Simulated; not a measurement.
# CP+ (triplet): correlated methods under varied settings

What do other methods and options give for CP+ (triplet) at this geometry, and how long do they take?

Method: the settings change from run to run; program: unnamed code, Gaussian basis.

12 further runs of the same task are left out: 5 that didn't finish, 7 set aside as unsound or not needed. Runs told in other sessions of the task aren't counted.

### Step 1. The geometry

The geometry is a PBE0/def2-TZVP stationary point (not a proven minimum) of the parent state, kept for this charge and spin.

2 atoms, charge 1, spin multiplicity 3.

Atoms are counted from 1 here; the program's logs count them from 0.

Bond lengths: C1–P2 1.550 Å.

### Step 2. MP2 on UHF/6-31G*

File in.yaml:

```yaml
crystal:
  periodic: [false, false, false]
  atoms:
    - {symbol: C, position_ang: [0.000000, 0.000000, 0.000000]}
    - {symbol: P, position_ang: [0.000000, 0.000000, 1.549700]}
basis:
  gaussian: {orbitals: "6-31G*"}
total_charge: 1
magnetization: {spin_polarized: true, initial_magnetization: 2}
correlation: {method: mp2, electrons: all}
```

Run with:

```sh
$ dft run in.yaml --threads 1 --pin off --events-out ev --progress --plain --max-ram 2393MiB
```

What it wrote:

```text
Functional definition: HF
  name "HF"
  cite "Fock, Z. Phys. 61, 126 (1930) doi:10.1007/BF01340294"
  parent pbe
  exchange = exact_x
  correlation = 0
311 factors; integrals over basis functions are off by at most 6.2e-4 eV
mean field evaluation 1: about -10286.5007 eV, gradient 1.3e1 eV
mean field evaluation 2: about -10286.5412 eV, gradient 1.3e1 eV
mean field evaluation 4: about -10288.0355 eV, gradient 2.9e0 eV
mean field evaluation 8: about -10288.6016 eV, gradient 1.1e0 eV
mean field evaluation 16: about -10288.7696 eV, gradient 4.5e-4 eV
mean field evaluation 32: about -10286.2374 eV, gradient 1.5e1 eV
mean field evaluation 64: about -10287.5271 eV, gradient 9.2e-1 eV
mean field evaluation 96: about -10286.5417 eV, gradient 1.3e1 eV
mean field -10288.76964956 eV, -378.1053106429 hartree, gradient 6.0e-6 eV, S^2 2.392737; 6 other end points of the search recorded, 0 dependent functions left out
reference -10288.76964956 eV, -378.1053106429 hartree; 11, 9 occupied and 23, 25 virtual orbitals, 311 factors
second order -4.22578218 eV of doubles, -0.00000000 eV of singles
Total energy: -10292.99543174 eV, -378.2606052737 hartree
```

Wall time 0.69 s (1 thread of AMD EPYC 7B13, shared host).

From the report: ⟨S²⟩ of the determinant 2.393 (pure triplet: 2.00).

### Step 3. CCSDT/def2-SVPD

Changes to in.yaml since step 2:

```diff
@@ -6,5 +6,6 @@
 basis:
-  gaussian: {orbitals: "6-31G*"}
+  gaussian: {orbitals: def2-SVPD}
 total_charge: 1
 magnetization: {spin_polarized: true, initial_magnetization: 2}
-correlation: {method: mp2, electrons: all}
+hamiltonian: {xc: {name: r2SCAN}}
+correlation: {method: ccsdt, electrons: outside_noble_gas}
```

Same command.

What it wrote (excerpt; [...] marks lines left out):

```text
Functional definition: r2SCAN
  name "r2SCAN"
  cite "Furness, Kaplan, Ning, Perdew & Sun, J. Phys. Chem. Lett. 11, 8208 (2020) doi:10.1021/acs.jpclett.0c02405"
  cite "Furness, Kaplan, Ning, Perdew & Sun, J. Phys. Chem. Lett. 11, 9248 (2020) doi:10.1021/acs.jpclett.0c03077"
  parent r2scan
[...]
690 factors; integrals over basis functions are off by at most 1.4e-7 eV
[...]
mean field -10305.13948343 eV, -378.7068909416 hartree, gradient 3.9e-6 eV, S^2 2.042163; 2 other end points of the search recorded, 0 dependent functions left out
6 core orbitals not correlated: weight in the atoms' cores, before any rotation towards them, 1.000 or more for the frozen orbitals, at most 0.000 for the correlated occupied ones
reference -10284.90450518 eV, -377.9632692066 hartree; 5, 3 occupied and 33, 35 virtual orbitals, 690 factors
second order -4.98079682 eV of doubles, -0.18772198 eV of singles
cycle   1  -5.31640954 eV  change   -1.5e-1 eV  update   9.4e-2
[...]
cycle  19  -5.97828956 eV  change    2.8e-7 eV  update   7.0e-7
Total energy: -10290.88279474 eV, -378.1829672958 hartree
```

It took 8 s on 1 thread of AMD EPYC 7B13, shared host.

From the report: ⟨S²⟩ of the determinant 2.042 (pure triplet: 2.00); correlation -5.9783 eV; T1 0.013; largest double amplitude 0.14. The orbitals are Kohn-Sham ones, so correlation energy and T1 don't compare with those on Hartree-Fock orbitals.

### Step 4. CCSDT(Q)/B/6-31++G**

File in.yaml:

```yaml
crystal:
  periodic: [false, false, false]
  atoms:
    - {symbol: C, position_ang: [0.000000, 0.000000, 0.000000]}
    - {symbol: P, position_ang: [0.000000, 0.000000, 1.549700]}
basis:
  gaussian: {orbitals: "6-31++G**"}
total_charge: 1
magnetization: {spin_polarized: false, initial_magnetization: 2}
hamiltonian: {xc: {name: PBE0}}
correlation: {method: ccsdt_q_b, electrons: outside_noble_gas}
accuracy: high
```

The command is unchanged.

What it wrote (excerpt; [...] marks lines left out):

```text
Functional definition: PBE0
  name "PBE0"
  cite "Adamo & Barone, J. Chem. Phys. 110, 6158 (1999) doi:10.1063/1.478522"
  cite "Perdew, Burke & Ernzerhof, Phys. Rev. Lett. 77, 3865 (1996) doi:10.1103/PhysRevLett.77.3865"
  parent pbe
[...]
700 factors; integrals over basis functions are off by at most 4.1e-9 eV
[...]
mean field -10304.77464516 eV, -378.6934833824 hartree, gradient 1.8e-8 eV, S^2 2.000000; 4 other end points of the search recorded, 0 dependent functions left out
[...]
6 core orbitals not correlated: weight in the atoms' cores, before any rotation towards them, 1.000 or more for the frozen orbitals, at most 0.000 for the correlated occupied ones
reference -10287.99155889 eV, -378.0767163380 hartree; 5, 3 occupied and 31, 33 virtual orbitals, 700 factors
second order -5.07799092 eV of doubles, -0.21266393 eV of singles
cycle   1  -5.39358184 eV  change   -1.0e-1 eV  update   9.9e-2
[...]
cycle  32  -6.07200448 eV  change   6.1e-10 eV  update  6.6e-10
perturbative correction -0.03026965 eV, -0.0011123892 hartree
Total energy: -10294.09383302 eV, -378.3009707762 hartree
```

Run time: 20 s. Hardware: 1 thread of AMD EPYC 7B13, shared host; peak memory 0.31 GiB.

From the report: correlation -6.1023 eV; T1 0.022; largest double amplitude 0.14. The orbitals are Kohn-Sham ones, so correlation energy and T1 don't compare with those on Hartree-Fock orbitals.

### Step 5. All runs side by side

```tsv
level	correlated	functions	energy (eV)	time
MP2 on UHF/6-31G*	all	34	-10292.9954	0.69 s
CCSDT/def2-SVPD (on r2SCAN orbitals)	outside noble gas	44	-10290.8828	8 s
CCSDT(Q)/B/6-31++G** (on PBE0 orbitals)	outside noble gas	42	-10294.0938	20 s
```

### Step 6. What came out

| quantity | value |
| --- | --- |
| runs | 3 |
| quickest | MP2 on UHF/6-31G*, 0.69 s |
| slowest | CCSDT(Q)/B/6-31++G** (on PBE0 orbitals), 20 s |

In words: Total energies in different bases, with other cores or another treatment of relativity can't be set against each other. CCSDT(Q)/B/6-31++G** (on PBE0 orbitals) took 28 times as long as MP2 on UHF/6-31G*; the jobs differ in more than the method.
